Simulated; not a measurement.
**Question.** Pt (fcc (Cu type), Fm-3m) is relaxed with PBE in a plane-wave PAW code. What lattice parameters of the conventional cell result?

**Answer.** a = 3.970 Å.

Measured, for comparison: a (Å) 3.913 [static lattice; 0 K; as given in Daniel Mejia-Rodriguez, S. B. Trickey, Physical review. B. (2018), arXiv:1807.09216] against 3.970. The calculation is for a static lattice.

The PBE relaxation kept the symmetry of its start. No spin polarisation was allowed. Scalar-relativistic: spin–orbit coupling is off unless named, which matters more the heavier the elements.

Potentials: the later of the program's two PAW sets.
